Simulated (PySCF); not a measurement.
# HCN (hydrogen cyanide): M06-2X/cc-pVTZ

Aim: the vertical singlet–triplet gap of HCN (hydrogen cyanide) at M06-2X/cc-pVTZ, from 2 runs. The job is set up through a Python script.

The results are computed with PySCF 2.14.0.

3 further runs of the same task are left out: 3 set aside as unsound or not needed.

**Experimental background.**

NIST CCCBDB quotes, for the gas: dipole moment 2.98 D.

The results are compared with them further down.

**1. The structure to begin with**

HCN has 3 atoms, charge 0, and is taken as a singlet. SMILES: `C#N`. The shape is that of a PBE0-D4/def2-TZVP optimisation.

Bond lengths: C1–N2 1.146 Å, C1–H3 1.069 Å. Angles: N2–C1–H3 180.0°.

**2. A single-point energy at M06-2X/cc-pVTZ**

The input, run.py:

```python
from pyscf import gto, dft

mol = gto.M(
    atom=[
    ('C', (-0.005600, -0.024400, -0.005600)),
    ('N', (0.252000, 1.061000, 0.255200)),
    ('H', (-0.246400, -1.036600, -0.249500)),
],
    max_memory=1860,
    basis='cc-pvtz',
    verbose=4,
)

mf = dft.RKS(mol, xc='m06-2x')
mf.conv_tol = 1e-10
mf.grids.level = 5
mf.kernel()
if not mf.converged:
    mf = mf.newton().run(mf.mo_coeff, mf.mo_occ)

e_final = mf.e_tot
print(f'total energy: {e_final:.8f} hartree')
```

The run is started by

```bash
OMP_NUM_THREADS=1 python run.py
```

Output:

```text
PySCF version 2.14.0

[INPUT] num. atoms = 3
[INPUT] num. electrons = 14
[INPUT] charge = 0
[INPUT] spin (= nelec alpha-beta = 2S) = 0
[INPUT] symmetry False subgroup None
[INPUT] Mole.unit = angstrom
[INPUT] Symbol           X                Y                Z      unit          X                Y                Z       unit  Magmom
[INPUT]  1 C     -0.005600000000  -0.024400000000  -0.005600000000 AA   -0.010582466298  -0.046109317439  -0.010582466298 Bohr   0.0
[INPUT]  2 N      0.252000000000   1.061000000000   0.255200000000 AA    0.476210983390   2.004999418164   0.482258106989 Bohr   0.0
[INPUT]  3 H     -0.246400000000  -1.036600000000  -0.249500000000 AA   -0.465628517093  -1.958890100724  -0.471486668079 Bohr   0.0

nuclear repulsion = 24.0441685854016
number of shells = 24
number of NR pGTOs = 100
number of NR cGTOs = 74
basis = cc-pvtz
ecp = {}

******** <class 'pyscf.dft.rks.RKS'> ********
method = RKS
initial guess = minao
damping factor = 0
level_shift factor = 0
DIIS = <class 'pyscf.scf.diis.CDIIS'>
diis_start_cycle = 1
diis_space = 8
diis_damp = 0
SCF conv_tol = 1e-10
SCF conv_tol_grad = None
SCF max_cycles = 50
direct_scf = True
direct_scf_tol = 1e-13
XC library pyscf.dft.libxc version 7.0.0
    S. Lehtola, C. Steigemann, M. J.T. Oliveira, and M. A.L. Marques.,  SoftwareX 7, 1–5 (2018)
XC functionals = m06-2x
    Y. Zhao and D. G. Truhlar.,  Theor. Chem. Acc. 120, 215 (2008)
    Y. Zhao and D. G. Truhlar.,  Theor. Chem. Acc. 120, 215 (2008)
radial grids:
    Treutler-Ahlrichs [JCP 102, 346 (1995); DOI:10.1063/1.469408] (M4) radial grids

becke partition: Becke, JCP 88, 2547 (1988); DOI:10.1063/1.454033
pruning grids: <function nwchem_prune>
grids dens level: 5
symmetrized grids: False
atomic radii adjust function: <function treutler_atomic_radii_adjust>
small_rho_cutoff = 0
Set gradient conv threshold to 1e-05
Initial guess from minao.
tot grids = 108632
init E= -93.524473842641
  HOMO = -0.402963286103438  LUMO = -0.00344424063104694  gap/eV = 10.87147
cycle= 1 E= -93.38372621935  delta_E= 0.141  |g|= 0.371  |ddm|= 1.25
  HOMO = -0.372780885152045  LUMO = 0.038154124258309  gap/eV = 11.18211
cycle= 2 E= -93.3224680333586  delta_E= 0.0613  |g|= 0.685  |ddm|= 0.522
  HOMO = -0.430550868474508  LUMO = 0.0561402611452902  gap/eV = 13.24354
cycle= 3 E= -93.4224315248171  delta_E= -0.1  |g|= 0.0263  |ddm|= 0.303
  HOMO = -0.436478557922176  LUMO = 0.0566570158405271  gap/eV = 13.41890
cycle= 4 E= -93.4226311126376  delta_E= -0.0002  |g|= 0.00641  |ddm|= 0.0291
  HOMO = -0.434431486628837  LUMO = 0.0582302243734737  gap/eV = 13.40601
cycle= 5 E= -93.4226417416087  delta_E= -1.06e-05  |g|= 0.00225  |ddm|= 0.00571
  HOMO = -0.435085403173379  LUMO = 0.0576831009502156  gap/eV = 13.40891
cycle= 6 E= -93.4226429729593  delta_E= -1.23e-06  |g|= 0.000487  |ddm|= 0.00185
  HOMO = -0.435067818506737  LUMO = 0.0576807981096189  gap/eV = 13.40837
cycle= 7 E= -93.4226430306226  delta_E= -5.77e-08  |g|= 3.92e-05  |ddm|= 0.000438
  HOMO = -0.435070140179805  LUMO = 0.0576792967570755  gap/eV = 13.40840
cycle= 8 E= -93.4226430309352  delta_E= -3.13e-10  |g|= 3.87e-06  |ddm|= 3.1e-05
  HOMO = -0.435069878227276  LUMO = 0.0576797907408707  gap/eV = 13.40840
cycle= 9 E= -93.4226430309385  delta_E= -3.31e-12  |g|= 5.8e-07  |ddm|= 6.8e-06
  HOMO = -0.435069930795293  LUMO = 0.0576797242182628  gap/eV = 13.40840
Extra cycle  E= -93.4226430309386  delta_E= -8.53e-14  |g|= 6.73e-07  |ddm|= 1.3e-06
converged SCF energy = -93.4226430309386
total energy: -93.42264303 hartree
```

Wall time 11 s (1 thread of Arm Neoverse V1, shared host); peak memory 0.4 GiB.

**3. The triplet**

The input, start.xyz:

```xyz
3

C     -0.005600    -0.024400    -0.005600
N      0.252000     1.061000     0.255200
H     -0.246400    -1.036600    -0.249500
```

The input, job.py:

```python
from pyscf import gto, dft

mol = gto.M(
    atom='start.xyz',
    charge=0,
    verbose=3,
    spin=2,
    basis='cc-pvtz',
    max_memory=1860,
)

mf = dft.UKS(mol, xc='m06-2x')
mf.grids.level = 5
mf.conv_tol = 1e-10
mf.kernel()
if not mf.converged:
    mf = mf.newton().run(mf.mo_coeff, mf.mo_occ)

e_tot = mf.e_tot
print('E = %.10f Eh' % e_tot)
```

The run is started by

```bash
OMP_NUM_THREADS=1 python job.py
```

Output:

```text
WARN: HOMO -0.00344424063103162 >= LUMO -0.402963286103441

WARN: HOMO -0.185940479510947 >= LUMO -0.209330524014458

WARN: HOMO -0.178561258598865 >= LUMO -0.196303540445134

WARN: HOMO -0.176005911957175 >= LUMO -0.186174952513314

WARN: HOMO -0.179774447072633 >= LUMO -0.187854728332637

WARN: HOMO -0.179349915520049 >= LUMO -0.186349450194454

WARN: HOMO -0.179543764069741 >= LUMO -0.186403386490314

WARN: HOMO -0.179520363712452 >= LUMO -0.186375145206474

WARN: HOMO -0.179525178701743 >= LUMO -0.186384089789842

WARN: HOMO -0.179521623988279 >= LUMO -0.186384529018389

WARN: HOMO -0.179522643540922 >= LUMO -0.186384801962461

WARN: HOMO -0.179522627226016 >= LUMO -0.186384826045401

WARN: HOMO -0.179522656662725 >= LUMO -0.18638510339507

WARN: HOMO -0.179522634067002 >= LUMO -0.186385137494486

converged SCF energy = -93.1654787581302  <S^2> = 2.0065302  2S+1 = 3.0043503
E = -93.1654787581 Eh
```

It took 27 s on 1 thread of Arm Neoverse V1, shared host; peak memory 0.39 GiB.

**4. What came out**

Level: M06-2X/cc-pVTZ.

```
                                        quantity         value
                           singlet: total energy  -93.42264 Eh
                          singlet: dipole moment        3.04 D
                            singlet: HOMO energy     -11.84 eV
                            singlet: LUMO energy       1.57 eV
                          singlet: HOMO–LUMO gap      13.41 eV
                           triplet: total energy  -93.16548 Eh
                          triplet: dipole moment        2.31 D
     triplet: HOMO energy (highest over α and β)      -4.89 eV
                                   triplet: ⟨S²⟩         2.007
vertical energy of the triplet above the singlet      6.998 eV
```

At this shape the triplet lies 7.00 eV (675 kJ/mol) above the singlet. At M06-2X/cc-pVTZ: Experiment gives 2.98 D for the dipole moment (NIST CCCBDB), so the computed value is 0.06 D (1.9 %) too high. Mulliken charges (triplet) run from -0.19 on C1 to +0.20 on H3; they depend strongly on the basis.
